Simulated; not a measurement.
# NH₃+ (doublet): one geometry, many settings at distance N1–H2 = 2.744 Å, part 2 of 2

Gaussian basis; the settings change from run to run.

### 5 CCSDT(Q)/B/def2-mTZVP

in.yaml

```yaml
crystal:
  periodic: [false, false, false]
  atoms:
    - {symbol: N, position_ang: [-0.101781, -0.001367, 0.000007]}
    - {symbol: H, position_ang: [2.641971, 0.035488, -0.000181]}
    - {symbol: H, position_ang: [-0.625704, 0.878579, -0.002755]}
    - {symbol: H, position_ang: [-0.601879, -0.895068, 0.002839]}
basis:
  gaussian: {orbitals: def2-mTZVP}
total_charge: 1
magnetization: {spin_polarized: false, initial_magnetization: 1}
hamiltonian: {xc: {name: r2SCAN}}
correlation: {method: ccsdt_q_b, electrons: valence}
accuracy: high
```

The run is started by

```sh
$ dft run in.yaml --threads 1 --pin off --events-out ev --progress --plain --max-ram 2393MiB
```

What it wrote:

```text
Functional definition: r2SCAN
  name "r2SCAN"
  cite "Furness, Kaplan, Ning, Perdew & Sun, J. Phys. Chem. Lett. 11, 8208 (2020) doi:10.1021/acs.jpclett.0c02405"
  cite "Furness, Kaplan, Ning, Perdew & Sun, J. Phys. Chem. Lett. 11, 9248 (2020) doi:10.1021/acs.jpclett.0c03077"
  parent r2scan
  parameter k0 = 0.174
  parameter k1 = 0.065
  parameter a1 = 4.9479
  exchange = r2scan_x(k0 = k0, k1 = k1, a1 = a1)
  correlation = r2scan_c
496 factors; integrals over basis functions are off by at most 3.8e-9 eV
mean field evaluation 1: about -1508.8366 eV, gradient 7.6e1 eV
mean field evaluation 2: about -1508.8332 eV, gradient 7.7e1 eV
mean field evaluation 4: about -1518.5458 eV, gradient 3.0e1 eV
mean field evaluation 8: about -1517.6512 eV, gradient 2.5e1 eV
mean field evaluation 16: about -1522.5203 eV, gradient 1.0e-4 eV
mean field evaluation 32: about -1520.6045 eV, gradient 9.2e-6 eV
mean field evaluation 64: about -1522.1953 eV, gradient 2.2e0 eV
mean field evaluation 96: about -1522.0696 eV, gradient 1.7e0 eV
mean field -1522.52030483 eV, -55.9515892010 hartree, gradient 9.2e-9 eV, S^2 0.750000; 7 other end points of the search recorded, 0 dependent functions left out
mean field evaluation 128: about -1514.3875 eV, gradient 3.0e0 eV
unrestricted determinant -1516.26648534 eV, -55.7217655740 hartree, S^2 1.7229
1 core orbitals not correlated: weight in the atoms' cores, before any rotation towards them, 1.000 or more for the frozen orbitals, at most 0.000 for the correlated occupied ones
reference -1513.33582109 eV, -55.6140656492 hartree; 4, 3 occupied and 23, 24 virtual orbitals, 496 factors
second order -5.25614105 eV of doubles, -0.50188691 eV of singles
cycle   1  -5.24080978 eV  change   -3.2e-1 eV  update   1.0e-1
cycle   2  -5.68839252 eV  change   -4.5e-1 eV  update   6.3e-2
cycle   3  -5.73359778 eV  change   -4.5e-2 eV  update   6.0e-2
cycle   4  -5.88790416 eV  change   -1.5e-1 eV  update   4.6e-2
cycle   5  -6.35095505 eV  change   -4.6e-1 eV  update   4.7e-2
cycle   6  -6.20404595 eV  change    1.5e-1 eV  update   2.4e-2
cycle   7  -6.37183488 eV  change   -1.7e-1 eV  update   2.6e-2
cycle   8  -6.39680478 eV  change   -2.5e-2 eV  update   1.0e-2
cycle   9  -6.39076801 eV  change    6.0e-3 eV  update   6.9e-3
cycle  10  -6.40674572 eV  change   -1.6e-2 eV  update   4.7e-3
cycle  11  -6.41681297 eV  change   -1.0e-2 eV  update   3.5e-3
cycle  12  -6.41617180 eV  change    6.4e-4 eV  update   2.8e-3
cycle  13  -6.41884814 eV  change   -2.7e-3 eV  update   2.8e-3
cycle  14  -6.41714438 eV  change    1.7e-3 eV  update   2.7e-3
cycle  15  -6.41984843 eV  change   -2.7e-3 eV  update   2.5e-3
cycle  16  -6.42041033 eV  change   -5.6e-4 eV  update   2.2e-3
cycle  17  -6.42355662 eV  change   -3.1e-3 eV  update   2.1e-3
cycle  18  -6.44932971 eV  change   -2.6e-2 eV  update   1.9e-3
cycle  19  -6.44145819 eV  change    7.9e-3 eV  update   3.3e-3
cycle  20  -6.43476405 eV  change    6.7e-3 eV  update   1.6e-3
cycle  21  -6.43802092 eV  change   -3.3e-3 eV  update   6.7e-4
cycle  22  -6.43548843 eV  change    2.5e-3 eV  update   1.0e-3
cycle  23  -6.43322668 eV  change    2.3e-3 eV  update   6.0e-4
cycle  24  -6.43230782 eV  change    9.2e-4 eV  update   1.2e-4
cycle  25  -6.43306955 eV  change   -7.6e-4 eV  update   1.8e-4
cycle  26  -6.43311152 eV  change   -4.2e-5 eV  update   2.7e-5
cycle  27  -6.43296320 eV  change    1.5e-4 eV  update   2.6e-5
cycle  28  -6.43295812 eV  change    5.1e-6 eV  update   5.4e-6
cycle  29  -6.43295208 eV  change    6.0e-6 eV  update   2.8e-6
cycle  30  -6.43295449 eV  change   -2.4e-6 eV  update   1.3e-6
cycle  31  -6.43295866 eV  change   -4.2e-6 eV  update   7.3e-7
cycle  32  -6.43295875 eV  change   -8.4e-8 eV  update   2.5e-7
cycle  33  -6.43295910 eV  change   -3.5e-7 eV  update   1.5e-7
cycle  34  -6.43295936 eV  change   -2.5e-7 eV  update   1.1e-7
cycle  35  -6.43295957 eV  change   -2.2e-7 eV  update   8.1e-8
cycle  36  -6.43295965 eV  change   -8.0e-8 eV  update   4.9e-8
cycle  37  -6.43295964 eV  change    1.4e-8 eV  update   2.6e-8
cycle  38  -6.43295958 eV  change    6.2e-8 eV  update   1.6e-8
cycle  39  -6.43295957 eV  change    8.1e-9 eV  update   8.7e-9
cycle  40  -6.43295957 eV  change    1.6e-9 eV  update   4.0e-9
cycle  41  -6.43295957 eV  change   -2.1e-9 eV  update   2.1e-9
cycle  42  -6.43295957 eV  change    1.3e-9 eV  update   1.2e-9
cycle  43  -6.43295957 eV  change    1.3e-9 eV  update  6.5e-10
cycle  44  -6.43295957 eV  change   4.4e-10 eV  update  3.0e-10
cycle  45  -6.43295957 eV  change  -1.7e-10 eV  update  1.5e-10
perturbative correction -0.02634351 eV, -0.0009681060 hartree
WARN: these amplitudes may be one of several solutions (largest doubles amplitude 0.46, level shift 4.09 eV)
Total energy: -1519.79512416 eV, -55.8514406588 hartree
```

Run time: 14 s. Hardware: 1 thread of Arm Neoverse V1, shared host.

From the report: correlation -6.4593 eV; T1 0.114; largest double amplitude 0.46. The orbitals are Kohn-Sham ones, so correlation energy and T1 don't compare with those on Hartree-Fock orbitals. The report flags that the cluster equations may have other roots.

### 6 CCSD on UHF/def2-TZVP

in.yaml: that of step 5 with these lines changed.

```diff
@@ -8,7 +8,6 @@
 basis:
-  gaussian: {orbitals: def2-mTZVP}
+  gaussian: {orbitals: def2-TZVP}
 total_charge: 1
-magnetization: {spin_polarized: false, initial_magnetization: 1}
-hamiltonian: {xc: {name: r2SCAN}}
-correlation: {method: ccsdt_q_b, electrons: valence}
+magnetization: {spin_polarized: true, initial_magnetization: 1}
+correlation: {method: ccsd, electrons: all}
 accuracy: high
```

The command is unchanged.

What it wrote:

```text
Functional definition: HF
  name "HF"
  cite "Fock, Z. Phys. 61, 126 (1930) doi:10.1007/BF01340294"
  parent pbe
  exchange = exact_x
  correlation = 0
785 factors; integrals over basis functions are off by at most 4.6e-9 eV
mean field evaluation 1: about -1509.3529 eV, gradient 3.3e1 eV
mean field evaluation 2: about -1509.3538 eV, gradient 3.3e1 eV
mean field evaluation 4: about -1514.2730 eV, gradient 3.0e0 eV
mean field evaluation 8: about -1513.4035 eV, gradient 1.1e1 eV
mean field evaluation 16: about -1516.4448 eV, gradient 2.6e-3 eV
mean field evaluation 32: about -1516.4448 eV, gradient 1.4e-8 eV
mean field evaluation 64: about -1505.9528 eV, gradient 2.0e1 eV
mean field evaluation 96: about -1515.0714 eV, gradient 4.0e0 eV
mean field evaluation 128: about -1512.3851 eV, gradient 1.1e1 eV
mean field evaluation 160: about -1515.3029 eV, gradient 7.5e-6 eV
mean field evaluation 192: about -1515.1645 eV, gradient 3.3e0 eV
mean field evaluation 224: about -1515.5222 eV, gradient 2.6e-2 eV
mean field evaluation 256: about -1504.5874 eV, gradient 1.4e-3 eV
mean field evaluation 288: about -1514.1005 eV, gradient 2.9e-1 eV
mean field evaluation 320: about -1515.1032 eV, gradient 1.5e0 eV
mean field evaluation 352: about -1511.1587 eV, gradient 4.3e0 eV
mean field evaluation 384: about -1509.3172 eV, gradient 1.2e-2 eV
mean field evaluation 416: about -1511.5505 eV, gradient 6.3e-4 eV
mean field evaluation 448: about -1508.0215 eV, gradient 1.2e-3 eV
mean field evaluation 480: about -1514.3314 eV, gradient 1.7e-1 eV
mean field evaluation 512: about -1505.2960 eV, gradient 1.5e-1 eV
mean field evaluation 544: about -1512.2773 eV, gradient 1.1e1 eV
mean field evaluation 576: about -1516.4448 eV, gradient 2.7e-3 eV
mean field evaluation 608: about -1514.3318 eV, gradient 5.8e-4 eV
mean field evaluation 640: about -1506.1453 eV, gradient 6.0e0 eV
mean field evaluation 672: about -1514.0958 eV, gradient 2.7e-3 eV
mean field evaluation 704: about -1515.3029 eV, gradient 2.1e-2 eV
mean field evaluation 736: about -1511.5311 eV, gradient 3.6e-1 eV
mean field evaluation 768: about -1508.5004 eV, gradient 1.0e1 eV
mean field evaluation 800: about -1514.3320 eV, gradient 2.5e-2 eV
mean field -1516.44477312 eV, -55.7283175291 hartree, gradient 1.6e-8 eV, S^2 1.722667; 14 other end points of the search recorded, 0 dependent functions left out
determinant -1516.44477312 eV, -55.7283175291 hartree, with singles and doubles -1520.99724291 eV, -55.8956177080 hartree
determinant -1515.52232796 eV, -55.6944182945 hartree, with singles and doubles -1520.31902943 eV, -55.8706938224 hartree
determinant -1515.30289152 eV, -55.6863541542 hartree, with singles and doubles -1520.37795186 eV, -55.8728591815 hartree
determinant -1515.12161366 eV, -55.6796923159 hartree, with singles and doubles -1520.13260025 eV, -55.8638426762 hartree
determinant -1514.33184969 eV, -55.6506690252 hartree, with singles and doubles -1519.62940237 eV, -55.8453504952 hartree
determinant -1514.09579816 eV, -55.6419942913 hartree, with singles and doubles -1520.44957555 eV, -55.8754913036 hartree
determinant -1516.44477312 eV, -55.7283175291 hartree, with singles and doubles -1521.04170159 eV, -55.8972515344 hartree
determinant -1515.52232796 eV, -55.6944182945 hartree, with singles and doubles -1520.32435977 eV, -55.8708897087 hartree
determinant -1515.30289152 eV, -55.6863541542 hartree, with singles and doubles -1520.43262173 eV, -55.8748682625 hartree
determinant -1515.12161366 eV, -55.6796923159 hartree, with singles and doubles -1520.09697717 eV, -55.8625335521 hartree
determinant -1514.33184969 eV, -55.6506690252 hartree, with singles and doubles -1519.59543708 eV, -55.8441022939 hartree
determinant -1514.09579816 eV, -55.6419942913 hartree, with singles and doubles -1520.39271667 eV, -55.8734017785 hartree
reference -1516.44477312 eV, -55.7283175291 hartree; 5, 4 occupied and 44, 45 virtual orbitals, 785 factors
second order -3.97850725 eV of doubles, -0.00000000 eV of singles
cycle   1  -4.59648315 eV  change    4.5e-4 eV  update   4.5e-3
cycle   2  -4.59916871 eV  change   -2.7e-3 eV  update   3.9e-3
cycle   3  -4.60008887 eV  change   -9.2e-4 eV  update   3.4e-3
cycle   4  -4.60688734 eV  change   -6.8e-3 eV  update   2.9e-3
cycle   5  -4.61477987 eV  change   -7.9e-3 eV  update   1.5e-3
cycle   6  -4.61639756 eV  change   -1.6e-3 eV  update   9.2e-4
cycle   7  -4.61674091 eV  change   -3.4e-4 eV  update   7.6e-4
cycle   8  -4.61631425 eV  change    4.3e-4 eV  update   4.4e-4
cycle   9  -4.61654447 eV  change   -2.3e-4 eV  update   1.7e-4
cycle  10  -4.61662914 eV  change   -8.5e-5 eV  update   4.3e-5
cycle  11  -4.61662892 eV  change    2.3e-7 eV  update   1.5e-5
cycle  12  -4.61662176 eV  change    7.2e-6 eV  update   7.3e-6
cycle  13  -4.61662517 eV  change   -3.4e-6 eV  update   4.7e-6
cycle  14  -4.61662411 eV  change    1.1e-6 eV  update   2.7e-6
cycle  15  -4.61662514 eV  change   -1.0e-6 eV  update   1.5e-6
cycle  16  -4.61662504 eV  change    1.1e-7 eV  update   5.2e-7
cycle  17  -4.61662509 eV  change   -5.8e-8 eV  update   1.9e-7
cycle  18  -4.61662489 eV  change    2.1e-7 eV  update   8.2e-8
cycle  19  -4.61662480 eV  change    8.8e-8 eV  update   3.8e-8
cycle  20  -4.61662481 eV  change   -8.7e-9 eV  update   1.6e-8
cycle  21  -4.61662481 eV  change   -2.6e-9 eV  update   1.1e-7
cycle  22  -4.61662470 eV  change    1.1e-7 eV  update   7.0e-8
cycle  23  -4.61662461 eV  change    9.0e-8 eV  update   5.1e-8
cycle  24  -4.61662458 eV  change    3.5e-8 eV  update   2.7e-8
cycle  25  -4.61662456 eV  change    1.4e-8 eV  update   2.2e-8
cycle  26  -4.61662453 eV  change    3.0e-8 eV  update   1.8e-8
cycle  27  -4.61662450 eV  change    3.0e-8 eV  update   1.1e-8
cycle  28  -4.61662449 eV  change    1.1e-8 eV  update   4.6e-9
cycle  29  -4.61662449 eV  change    1.8e-9 eV  update   2.0e-9
cycle  30  -4.61662449 eV  change    1.1e-9 eV  update  6.0e-10
cycle  31  -4.61662449 eV  change   6.1e-10 eV  update  1.5e-10
Total energy: -1521.06139761 eV, -55.8979753498 hartree
```

It took 8.5 s on 1 thread of Arm Neoverse V1, shared host.

From the report: ⟨S²⟩ of the determinant 1.723 (pure doublet: 0.75); correlation -4.6166 eV; T1 0.053; largest double amplitude 0.08. The determinant is far from a pure spin state, so its energy mixes those of several spin states (harmless only where they are near-degenerate, as at dissociation).

### 7 All runs side by side

 † marks a result that the program doubts.

| level | correlated | functions | energy (eV) | time |
| --- | --- | --- | --- | --- |
| CCSDT/cc-pVDZ (on r2SCAN orbitals) † | outside noble gas | 29 | -1519.5354 | 7 s |
| CASCI(3,4)/def2-mTZVP (mean of several states) |  | 28 | -1513.9747 | 0.33 s |
| CASCI(1,8)/6-31G (excited root 3 of an average) |  | 15 | -1500.0081 | 0.12 s |
| CCSDT(Q)/B/def2-mTZVP (on r2SCAN orbitals) † | valence | 28 | -1519.7951 | 14 s |
| CCSD on UHF/def2-TZVP | all | 49 | -1521.0614 | 8.5 s |

### 8 Outcome

This closing draws on all 2 parts.

| quantity | value |
| --- | --- |
| runs | 5 |
| quickest | CASCI(1,8)/6-31G (excited root 3 of an average), 0.12 s |
| slowest | CCSDT(Q)/B/def2-mTZVP (on r2SCAN orbitals) †, 14 s |

What this shows: Total energies in different bases, with other cores or another treatment of relativity can't be set against each other. CCSDT(Q)/B/def2-mTZVP (on r2SCAN orbitals) † took 113 times as long as CASCI(1,8)/6-31G (excited root 3 of an average); the jobs differ in more than the method.
